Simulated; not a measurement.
# Al3H (triplet): PBE, r2SCAN, B97M-V, PBE0, B3LYP, wB97M-V over vertical spin and charge gaps, cc-pVTZ, part 2 of 3

Gaussian basis; cc-pVTZ, all electrons in the functionals.

## 13. B97M-V, charge 0, singlet

The input, in.yaml:

```yaml
crystal:
  periodic: [false, false, false]
  atoms:
    - {symbol: Al, position_ang: [0.000000, 0.563450, 1.943331]}
    - {symbol: Al, position_ang: [0.000000, -1.153806, 0.000000]}
    - {symbol: Al, position_ang: [0.000000, 0.563450, -1.943331]}
    - {symbol: H, position_ang: [0.000000, 0.720211, 0.000000]}
basis:
  gaussian: {orbitals: cc-pVTZ}
magnetization: {spin_polarized: true, initial_magnetization: 0}
hamiltonian: {xc: {name: B97M-V}}
```

Command:

```
$ dft run in.yaml --threads 1 --pin off --events-out ev --progress --plain --max-ram 4096MiB --backend cpu
```

Standard output, shortened:

```text
Functional definition: B97M-V
  name "B97M-V"
  cite "Mardirossian & Head-Gordon, J. Chem. Phys. 142, 074111 (2015) doi:10.1063/1.4907719"
  cite "Becke, J. Chem. Phys. 107, 8554 (1997) doi:10.1063/1.475007"
  cite "Vydrov & Van Voorhis, J. Chem. Phys. 133, 244103 (2010) doi:10.1063/1.3521275"
  # Of w^i u^j: cxij and so on, Table III.
[...]
  gx(w, u) = cx00 + cx01*u + cx02*u^2 + (cx10 + cx11*u)*w
[...]
  gos(w, u) = cos00 + cos01*u + cos03*u^3 + cos10*w + cos32*w^3*u^2
[...]
      + integral(e_c_pw_mod_opposite_spin*gos(b97_w_opposite, b97_u_opposite)) + vv10(b, c)
879 factors; their error is unknown
[...]
mean field -19800.49899649 eV, -727.6549168609 hartree, gradient 8.1e-6 eV, S^2 1.007198; 18 other end points of the search recorded, 0 dependent functions left out
reference -19800.49904307 eV, -727.6549185724 hartree; 20, 20 occupied and 96, 96 virtual orbitals, 879 factors
Total energy: -19800.49904307 eV, -727.6549185724 hartree
```

Run time: 2.4 min. Hardware: 1 thread of AMD EPYC 7R13, shared host; peak memory 0.44 GiB.

From the report: ⟨S²⟩ of the determinant 1.007 (pure singlet: 0.00). The determinant of B97M-V (⟨S²⟩ 1.01) is far from a pure spin state, so its energy mixes those of several spin states; that is harmless only where they are near-degenerate.

From charge 0, triplet: +2.1 kcal/mol.

## 14. PBE0, charge 0, triplet

Edit in.yaml of step 13 so:

```diff
@@ -9,3 +9,4 @@
   gaussian: {orbitals: cc-pVTZ}
-magnetization: {spin_polarized: true, initial_magnetization: 0}
-hamiltonian: {xc: {name: B97M-V}}
+magnetization: {spin_polarized: true, initial_magnetization: 2}
+hamiltonian: {xc: {name: PBE0}}
+output: {orbitals: {seedname: orbitals}}
```

Command:

```
$ dft run in.yaml --threads 2 --pin off --events-out ev --progress --plain --max-ram 24576MiB --backend cuda --devices 0, --max-vram 18GiB
```

Standard output, shortened:

```text
Functional definition: PBE0
  name "PBE0"
  cite "Adamo & Barone, J. Chem. Phys. 110, 6158 (1999) doi:10.1063/1.478522"
  cite "Perdew, Burke & Ernzerhof, Phys. Rev. Lett. 77, 3865 (1996) doi:10.1103/PhysRevLett.77.3865"
  parent pbe
[...]
915 factors; their error is unknown
[...]
mean field -19796.01291867 eV, -727.4900565417 hartree, gradient 1.1e-5 eV, S^2 2.035336; 4 other end points of the search recorded, 0 dependent functions left out
reference -19796.01294381 eV, -727.4900574655 hartree; 21, 19 occupied and 95, 97 virtual orbitals, 915 factors
Total energy: -19796.01294381 eV, -727.4900574655 hartree
```

It took 11 s on 1 × H100 (card shared with other runs) with 2 threads of AMD EPYC 7R13, shared host; peak host memory 0.79 GiB.

From the report: ⟨S²⟩ of the determinant 2.035 (pure triplet: 2.00).

## 15. PBE0, charge 0, singlet

Edit in.yaml of step 14 so:

```diff
@@ -9,3 +9,3 @@
   gaussian: {orbitals: cc-pVTZ}
-magnetization: {spin_polarized: true, initial_magnetization: 2}
+magnetization: {spin_polarized: true, initial_magnetization: 0}
 hamiltonian: {xc: {name: PBE0}}
```

Command:

```
$ dft run in.yaml --threads 1 --pin off --events-out ev --progress --plain --max-ram 4096MiB --backend cpu
```

Standard output, shortened:

```text
Functional definition: PBE0
  name "PBE0"
  cite "Adamo & Barone, J. Chem. Phys. 110, 6158 (1999) doi:10.1063/1.478522"
  cite "Perdew, Burke & Ernzerhof, Phys. Rev. Lett. 77, 3865 (1996) doi:10.1103/PhysRevLett.77.3865"
  parent pbe
[...]
915 factors; their error is unknown
[...]
mean field -19795.93125852 eV, -727.4870555866 hartree, gradient 4.1e-6 eV, S^2 1.045109; 15 other end points of the search recorded, 0 dependent functions left out
reference -19795.93128283 eV, -727.4870564798 hartree; 20, 20 occupied and 96, 96 virtual orbitals, 915 factors
Total energy: -19795.93128283 eV, -727.4870564798 hartree
```

Wall time 62 s (1 thread of AMD EPYC 7R13, shared host); peak memory 0.4 GiB.

From the report: ⟨S²⟩ of the determinant 1.045 (pure singlet: 0.00). The determinant of PBE0 (⟨S²⟩ 1.05) is far from a pure spin state, so its energy mixes those of several spin states; that is harmless only where they are near-degenerate.

From charge 0, triplet: +1.9 kcal/mol.

The fields below are evaluated on a grid from the run's orbitals.

Frontier orbitals at PBE0/cc-pVTZ (alpha spin), with the share of their density that lies nearest to each atom:

| orbital | energy (eV) | lies on |
| --- | --- | --- |
| HOMO-1 | -6.42 | Al1, Al3 about 42 % each; H4 9 %; Al2 6 % |
| HOMO | -5.01 | Al2 41 %; Al1, Al3 about 21 % each; H4 16 % |
| LUMO | -2.74 | Al1, Al2, Al3 about 32 % each |

ELF in a plane through or near 4 of the atoms.

Ten even steps from ' ' (0.00) to '@' (1.00):
```
                                                        
                                                        
          ..::::..                    ..::::..          
      ..--++****++::                ::++****++--..      
    ==##%%@@@@@@%%++::            ::++%%@@@@@@%%##==    
  ::%%@@@@@@@@@@@@##--::::::::::::--##@@@@@@@@@@@@%%--  
..**@@@@@@@@@@##++++====**%%%%**====++++##@@@@@@@@@@**::
--##@@@@@@%%::::--..::++@@@@@@@@++::  --::::@@@@@@@@##--
--##@@@@@@**..**##--..++@@@@@@@@++..--####..##@@@@@@##--
::##@@@@@@++::####==..++%%@@@@@@++..==**%%::**@@@@@@##--
..==%%@@@@##........--++++****++++--..::....%%@@@@%%==..
  ..++##%%%%##****####++        ++####****##%%%%##++..  
    --++****######%%%%==::**##::==%%%%######****++--    
      ..::--==**##%%%%--++**##**--%%%%##**==--::..      
          ..::==**%%%%++..----..++%%%%**==::..          
            ..--++%%%%%%++====++%%%%%%++--..            
              ..--##%%%%%%%%%%%%%%%%##--..              
                ::==**##%%%%%%%%##**==::                
                  ..::--==++++==--::..                  
                                                        
```
The map spans 9.1 Å across and 7.9 Å up, centred on the molecule. Atoms in the plane (x, y in Å): Al1 (1.9, 0.4), Al2 (0.0, -1.3), Al3 (-1.9, 0.4), H4 (0.0, 0.5).

log10 of the density (e/Å³) in the same plane.

Ten even steps from '0' (-4.0) to '9' (1.7):
```
0011112221111111111222111100
0011112221111111111222111100
0111222222221111222222222110
1122233333222222223333322211
1223334443333333333444333221
2233445554444444444555443322
2334455555555555555555544332
2344556776556666556776554432
2344557897666776667987554432
2344557997666666667997554432
2344556666666666666766554432
2234455555666666665555444322
1233445555567887655555443321
1123334455568998655544333211
0112233445556776555443322110
0011223344555555554433221100
0001112233444554443322111000
0000112223344444433222110000
0000001122233333322211000000
0000000111122222211110000000
```
The map spans 9.1 Å across and 7.9 Å up, centred on the molecule. Atoms in the plane (x, y in Å): Al1 (1.9, 0.4), Al2 (0.0, -1.3), Al3 (-1.9, 0.4), H4 (0.0, 0.5).

On the surface of density 0.002 e/bohr³ the electrostatic potential runs from -0.02 to 0.96 V.

The spin density lies nearest to Al1, Al2, Al3 about 30 % each (both signs); H4 9 %.

## 16. PBE0, charge 0, quintet

Edit in.yaml of step 15 so:

```diff
@@ -9,4 +9,4 @@
   gaussian: {orbitals: cc-pVTZ}
-magnetization: {spin_polarized: true, initial_magnetization: 0}
+magnetization: {spin_polarized: true, initial_magnetization: 4}
 hamiltonian: {xc: {name: PBE0}}
-output: {orbitals: {seedname: orbitals}}
+output: {forces: true, orbitals: {seedname: orbitals}}
```

Command:

```
$ dft run in.yaml --threads 2 --pin off --events-out ev --progress --plain --max-ram 24576MiB --backend cuda --devices 0, --max-vram 18GiB
```

Standard output, shortened:

```text
Functional definition: PBE0
  name "PBE0"
  cite "Adamo & Barone, J. Chem. Phys. 110, 6158 (1999) doi:10.1063/1.478522"
  cite "Perdew, Burke & Ernzerhof, Phys. Rev. Lett. 77, 3865 (1996) doi:10.1103/PhysRevLett.77.3865"
  parent pbe
[...]
915 factors; their error is unknown
[...]
mean field -19793.71908195 eV, -727.4057595969 hartree, gradient 1.1e-5 eV, S^2 6.023965; 7 other end points of the search recorded, 0 dependent functions left out
[...]
Total energy: -19793.71910883 eV, -727.4057605847 hartree
Atom 0 at     0.000000     0.563450     1.943331 Å, force     0.000000    -0.407262    -0.555617 eV/Å
Atom 1 at     0.000000    -1.153806     0.000000 Å, force     0.000000     0.115392    -0.000000 eV/Å
Atom 2 at     0.000000     0.563450    -1.943331 Å, force    -0.000000    -0.407262     0.555617 eV/Å
Atom 3 at     0.000000     0.720211     0.000000 Å, force     0.000000     0.699132    -0.000000 eV/Å
Dipole moment:    -0.000000    -0.006998     0.000000 e Å
```

Wall time 11 s (1 × H100 (card shared with other runs) with 2 threads of AMD EPYC 7R13, shared host); peak host memory 0.79 GiB.

From the report: ⟨S²⟩ of the determinant 6.024 (pure quintet: 6.00).

From charge 0, triplet: +52.9 kcal/mol.

## 17. PBE0, charge 1, doublet

Edit in.yaml of step 16 so:

```diff
@@ -9,4 +9,5 @@
   gaussian: {orbitals: cc-pVTZ}
-magnetization: {spin_polarized: true, initial_magnetization: 4}
+total_charge: 1
+magnetization: {spin_polarized: true, initial_magnetization: 1}
 hamiltonian: {xc: {name: PBE0}}
-output: {forces: true, orbitals: {seedname: orbitals}}
+output: {orbitals: {seedname: orbitals}}
```

Launched as before.

Standard output, shortened:

```text
Functional definition: PBE0
  name "PBE0"
  cite "Adamo & Barone, J. Chem. Phys. 110, 6158 (1999) doi:10.1063/1.478522"
  cite "Perdew, Burke & Ernzerhof, Phys. Rev. Lett. 77, 3865 (1996) doi:10.1103/PhysRevLett.77.3865"
  parent pbe
[...]
915 factors; their error is unknown
[...]
mean field -19789.49352017 eV, -727.2504730658 hartree, gradient 4.5e-6 eV, S^2 0.756474; 6 other end points of the search recorded, 0 dependent functions left out
reference -19789.49354750 eV, -727.2504740702 hartree; 20, 19 occupied and 96, 97 virtual orbitals, 915 factors
Total energy: -19789.49354750 eV, -727.2504740702 hartree
```

It took 14 s on 1 × H100 (card shared with other runs) with 2 threads of AMD EPYC 7R13, shared host; peak host memory 0.79 GiB.

From the report: ⟨S²⟩ of the determinant 0.756 (pure doublet: 0.75).

From charge 0, triplet: +150.3 kcal/mol.

## 18. PBE0, charge 1, quartet

Edit in.yaml of step 17 so:

```diff
@@ -10,3 +10,3 @@
 total_charge: 1
-magnetization: {spin_polarized: true, initial_magnetization: 1}
+magnetization: {spin_polarized: true, initial_magnetization: 3}
 hamiltonian: {xc: {name: PBE0}}
```

Launched as before.

Standard output, shortened:

```text
Functional definition: PBE0
  name "PBE0"
  cite "Adamo & Barone, J. Chem. Phys. 110, 6158 (1999) doi:10.1063/1.478522"
  cite "Perdew, Burke & Ernzerhof, Phys. Rev. Lett. 77, 3865 (1996) doi:10.1103/PhysRevLett.77.3865"
  parent pbe
[...]
915 factors; their error is unknown
[...]
mean field -19788.20685303 eV, -727.2031889206 hartree, gradient 1.6e-5 eV, S^2 3.767254; 4 other end points of the search recorded, 0 dependent functions left out
reference -19788.20688283 eV, -727.2031900155 hartree; 21, 18 occupied and 95, 98 virtual orbitals, 915 factors
Total energy: -19788.20688283 eV, -727.2031900155 hartree
```

Run time: 7 s. Hardware: 1 × H100 (card shared with other runs) with 2 threads of AMD EPYC 7R13, shared host; peak host memory 0.77 GiB.

From the report: ⟨S²⟩ of the determinant 3.767 (pure quartet: 3.75).

From charge 0, triplet: +180.0 kcal/mol.

## 19. B3LYP, charge 0, triplet

Edit in.yaml of step 18 so:

```diff
@@ -9,5 +9,3 @@
   gaussian: {orbitals: cc-pVTZ}
-total_charge: 1
-magnetization: {spin_polarized: true, initial_magnetization: 3}
-hamiltonian: {xc: {name: PBE0}}
-output: {orbitals: {seedname: orbitals}}
+magnetization: {spin_polarized: true, initial_magnetization: 2}
+hamiltonian: {xc: {name: B3LYP}}
```

Same command.

Standard output, shortened:

```text
Functional definition: B3LYP
  name "B3LYP"
  cite "Stephens, Devlin, Chabalowski & Frisch, J. Phys. Chem. 98, 11623 (1994) doi:10.1021/j100096a001"
  cite "Becke, Phys. Rev. A 38, 3098 (1988) doi:10.1103/PhysRevA.38.3098"
  cite "Lee, Yang & Parr, Phys. Rev. B 37, 785 (1988) doi:10.1103/PhysRevB.37.785"
  cite "Vosko, Wilk & Nusair, Can. J. Phys. 58, 1200 (1980) doi:10.1139/p80-159"
[...]
915 factors; their error is unknown
[...]
mean field -19806.87990222 eV, -727.8894108213 hartree, gradient 6.4e-6 eV, S^2 2.019149; 2 other end points of the search recorded, 0 dependent functions left out
reference -19806.88010072 eV, -727.8894181159 hartree; 21, 19 occupied and 95, 97 virtual orbitals, 915 factors
Total energy: -19806.88010072 eV, -727.8894181159 hartree
```

Wall time 7.5 s (1 × H100 (card shared with other runs) with 2 threads of AMD EPYC 7R13, shared host); peak host memory 0.78 GiB.

From the report: ⟨S²⟩ of the determinant 2.019 (pure triplet: 2.00).

## 20. B3LYP, charge 0, singlet

Edit in.yaml of step 19 so:

```diff
@@ -9,3 +9,3 @@
   gaussian: {orbitals: cc-pVTZ}
-magnetization: {spin_polarized: true, initial_magnetization: 2}
+magnetization: {spin_polarized: true, initial_magnetization: 0}
 hamiltonian: {xc: {name: B3LYP}}
```

Command:

```
$ dft run in.yaml --threads 1 --pin off --events-out ev --progress --plain --max-ram 4096MiB --backend cpu
```

Standard output, shortened:

```text
Functional definition: B3LYP
  name "B3LYP"
  cite "Stephens, Devlin, Chabalowski & Frisch, J. Phys. Chem. 98, 11623 (1994) doi:10.1021/j100096a001"
  cite "Becke, Phys. Rev. A 38, 3098 (1988) doi:10.1103/PhysRevA.38.3098"
  cite "Lee, Yang & Parr, Phys. Rev. B 37, 785 (1988) doi:10.1103/PhysRevB.37.785"
  cite "Vosko, Wilk & Nusair, Can. J. Phys. 58, 1200 (1980) doi:10.1139/p80-159"
[...]
915 factors; their error is unknown
[...]
mean field -19806.81654926 eV, -727.8870826428 hartree, gradient 7.6e-6 eV, S^2 1.009687; 15 other end points of the search recorded, 0 dependent functions left out
reference -19806.81674583 eV, -727.8870898666 hartree; 20, 20 occupied and 96, 96 virtual orbitals, 915 factors
Total energy: -19806.81674583 eV, -727.8870898666 hartree
```

Wall time 59 s (1 thread of AMD EPYC 7R13, shared host); peak memory 0.4 GiB.

From the report: ⟨S²⟩ of the determinant 1.010 (pure singlet: 0.00). The determinant of B3LYP (⟨S²⟩ 1.01) is far from a pure spin state, so its energy mixes those of several spin states; that is harmless only where they are near-degenerate.

From charge 0, triplet: +1.5 kcal/mol.

## 21. B3LYP, charge 0, quintet

Edit in.yaml of step 20 so:

```diff
@@ -9,3 +9,3 @@
   gaussian: {orbitals: cc-pVTZ}
-magnetization: {spin_polarized: true, initial_magnetization: 0}
+magnetization: {spin_polarized: true, initial_magnetization: 4}
 hamiltonian: {xc: {name: B3LYP}}
```

Command:

```
$ dft run in.yaml --threads 2 --pin off --events-out ev --progress --plain --max-ram 24576MiB --backend cuda --devices 0, --max-vram 18GiB
```

Standard output, shortened:

```text
Functional definition: B3LYP
  name "B3LYP"
  cite "Stephens, Devlin, Chabalowski & Frisch, J. Phys. Chem. 98, 11623 (1994) doi:10.1021/j100096a001"
  cite "Becke, Phys. Rev. A 38, 3098 (1988) doi:10.1103/PhysRevA.38.3098"
  cite "Lee, Yang & Parr, Phys. Rev. B 37, 785 (1988) doi:10.1103/PhysRevB.37.785"
  cite "Vosko, Wilk & Nusair, Can. J. Phys. 58, 1200 (1980) doi:10.1139/p80-159"
[...]
915 factors; their error is unknown
[...]
mean field -19804.28455937 eV, -727.7940337305 hartree, gradient 4.1e-6 eV, S^2 6.014367; 10 other end points of the search recorded, 0 dependent functions left out
reference -19804.28476164 eV, -727.7940411639 hartree; 22, 18 occupied and 94, 98 virtual orbitals, 915 factors
Total energy: -19804.28476164 eV, -727.7940411639 hartree
```

Run time: 8 s. Hardware: 1 × H100 (card shared with other runs) with 2 threads of AMD EPYC 7R13, shared host; peak host memory 0.78 GiB.

From the report: ⟨S²⟩ of the determinant 6.014 (pure quintet: 6.00).

From charge 0, triplet: +59.8 kcal/mol.

(Continued in part 3 of 3.)
